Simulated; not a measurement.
**AlNH (doublet): trial inputs and their diagnosis at scale of all distances = 1.321**

3 inputs are run for AlNH (doublet) as typed; the log has to tell whether the result can be used and what must change.

Method: the settings change from run to run; program: unnamed code, Gaussian basis.

16 further runs of the same task are left out: 5 for a known fault of the program, 10 that didn't finish, 1 set aside as unsound or not needed.

## (1) What is computed

The geometry derives from a PBE0/def2-TZVP stationary point (not a proven minimum). All distances are scaled together.

3 atoms, charge 0, spin multiplicity 2.

Atoms are counted from 1 here; the program's logs count them from 0.

Bond lengths: Al1–N2 2.295 Å.

## (2) Input 1

in.yaml reads:

```yaml
crystal:
  periodic: [false, false, false]
  atoms:
    - {symbol: Al, position_ang: [0.000000, 0.043165, 0.840850]}
    - {symbol: N, position_ang: [0.000000, -0.140899, -1.446898]}
    - {symbol: H, position_ang: [0.000000, 0.802489, -2.402093]}
basis:
  gaussian: {orbitals: 6-31G}
magnetization: {spin_polarized: false, initial_magnetization: 1}
correlation: {method: fic_mrcisd_q_relaxed, electrons: outside_noble_gas, active_space: {window: {electrons: 1, orbitals: 3}, states: [{multiplicity: 2, weights: [1, 0.5, 1, 1]}]}}
```

On the command line:

```
dft run in.yaml --threads 1 --pin off --events-out ev --progress --plain --max-ram 2393MiB
```

Log:

```text
Functional definition: HF
  name "HF"
  cite "Fock, Z. Phys. 61, 126 (1930) doi:10.1007/BF01340294"
  parent pbe
  exchange = exact_x
  correlation = 0
509 factors; integrals over basis functions are off by at most 1.5e-7 eV
mean field evaluation 1: about -8070.0528 eV, gradient 3.3e1 eV
mean field evaluation 2: about -8070.0776 eV, gradient 3.3e1 eV
mean field evaluation 4: about -8074.6991 eV, gradient 3.8e0 eV
mean field evaluation 8: about -8075.3429 eV, gradient 7.6e-1 eV
mean field evaluation 16: about -8075.3580 eV, gradient 2.5e-5 eV
mean field evaluation 32: about -8075.7731 eV, gradient 1.4e-6 eV
mean field evaluation 64: about -8075.7363 eV, gradient 8.1e-1 eV
mean field evaluation 96: about -8071.9291 eV, gradient 7.8e-1 eV
mean field evaluation 128: about -8075.3580 eV, gradient 1.4e-4 eV
mean field -8075.77305692 eV, -296.7791858862 hartree, gradient 1.7e-6 eV, S^2 0.750000; 8 other end points of the search recorded, 0 dependent functions left out
reference -8075.77305692 eV, -296.7791858862 hartree; 11, 10 occupied and 13, 14 virtual orbitals, 509 factors
Error: 4 states are sought, and the space of determinants holds 3 states of this symmetry and spin
```

It took 0.42 s on 1 thread of Arm Neoverse V1, shared host.

Diagnosis: The run stopped with an error. It says: «4 states are sought, and the space of determinants holds 3 states of this symmetry and spin». Cure: ask for fewer states or enlarge the space.

## (3) Input 2

in.yaml reads:

```yaml
crystal:
  periodic: [false, false, false]
  atoms:
    - {symbol: Al, position_ang: [0.000000, 0.043165, 0.840850]}
    - {symbol: N, position_ang: [0.000000, -0.140899, -1.446898]}
    - {symbol: H, position_ang: [0.000000, 0.802489, -2.402093]}
basis:
  gaussian: {orbitals: cc-pVDZ}
magnetization: {spin_polarized: false, initial_magnetization: 1}
correlation: {active_space: {window: {electrons: 3, orbitals: 2}, fixed_orbitals: true, states: [{multiplicity: 2, weights: [1, 0.5, 1]}], root: 1}}
output: {forces: true}
```

The command is unchanged.

Log:

```text
Functional definition: HF
  name "HF"
  cite "Fock, Z. Phys. 61, 126 (1930) doi:10.1007/BF01340294"
  parent pbe
  exchange = exact_x
  correlation = 0
673 factors; integrals over basis functions are off by at most 2.0e-7 eV
mean field evaluation 1: about -8071.1168 eV, gradient 3.3e1 eV
mean field evaluation 2: about -8071.1292 eV, gradient 3.3e1 eV
mean field evaluation 4: about -8075.7322 eV, gradient 3.9e0 eV
mean field evaluation 8: about -8076.3609 eV, gradient 8.5e-1 eV
mean field evaluation 16: about -8076.3747 eV, gradient 1.9e-5 eV
mean field evaluation 32: about -8076.8142 eV, gradient 5.8e-6 eV
mean field evaluation 64: about -8076.7617 eV, gradient 9.0e-1 eV
mean field evaluation 96: about -8072.2629 eV, gradient 2.6e0 eV
mean field evaluation 128: about -8076.3747 eV, gradient 1.2e-5 eV
mean field -8076.81421185 eV, -296.8174476242 hartree, gradient 3.3e-6 eV, S^2 0.750000; 8 other end points of the search recorded, 0 dependent functions left out
reference -8076.81421185 eV, -296.8174476242 hartree; 11, 10 occupied and 26, 27 virtual orbitals, 673 factors
Error: 3 states are sought, and the space of determinants holds 2 states of this symmetry and spin
```

Wall time 0.78 s (1 thread of Arm Neoverse V1, shared host).

What is wrong: The run stopped with an error. It says: «3 states are sought, and the space of determinants holds 2 states of this symmetry and spin». Cure: ask for fewer states or enlarge the space.

## (4) Input 3

in.yaml reads:

```yaml
crystal:
  periodic: [false, false, false]
  atoms:
    - {symbol: Al, position_ang: [0.000000, 0.043165, 0.840850]}
    - {symbol: N, position_ang: [0.000000, -0.140899, -1.446898]}
    - {symbol: H, position_ang: [0.000000, 0.802489, -2.402093]}
basis:
  gaussian: {orbitals: def2-mTZVP}
magnetization: {spin_polarized: true, initial_magnetization: 1}
correlation: {method: ccsd, electrons: outside_noble_gas}
frozen_core: true
```

The command is unchanged.

Log:

```text
Error: YAML parse error: error: line 11 column 1: unknown field `frozen_core`, expected one of crystal, accuracy, basis, kpoints, hamiltonian, magnetization, projection, total_charge, correlation, batch, efield, external_charges, scf, relax, neb, saddle, md, ramp, phonons, dielectric, real_time, elastic, magnetic_configurations, gw, evaluate, workflow, output, checkpoint, execution
  --> <input>:11:1
   |
 9 | magnetization: {spin_polarized: true, initial_magnetization: 1}
10 | correlation: {method: ccsd, electrons: outside_noble_gas}
11 | frozen_core: true
   | ^ unknown field `frozen_core`, expected one of crystal, accuracy, basis, kpoints, hamiltonian, magnetization, projection, total_charge, correlation, batch, efield, external_charges, scf, relax, neb, saddle, md, ramp, phonons, dielectric, real_time, elastic, magnetic_configurations, gw, evaluate, workflow, output, checkpoint, execution
```

It took 0.03 s on 1 thread of Arm Neoverse V1, shared host.

Diagnosis: The run was refused. The input holds a key that the program doesn't read here. To mend it, remove it or spell it as the reference does.

## (5) How the runs ended

| input | level | ended | cause | time |
| --- | --- | --- | --- | --- |
| 1 | MRCISD+Q(relaxed)(1,3)/6-31G | stopped by an error | 4 states are sought, and the space of determinants holds 3 states of this symmetry and spin | 0.42 s |
| 2 | CASCI(3,2)/cc-pVDZ | stopped by an error | 3 states are sought, and the space of determinants holds 2 states of this symmetry and spin | 0.78 s |
| 3 | CCSD on UHF/def2-mTZVP | refused | the input holds a key that the program doesn't read here | 0.03 s |

2 stopped by an error, 1 refused.
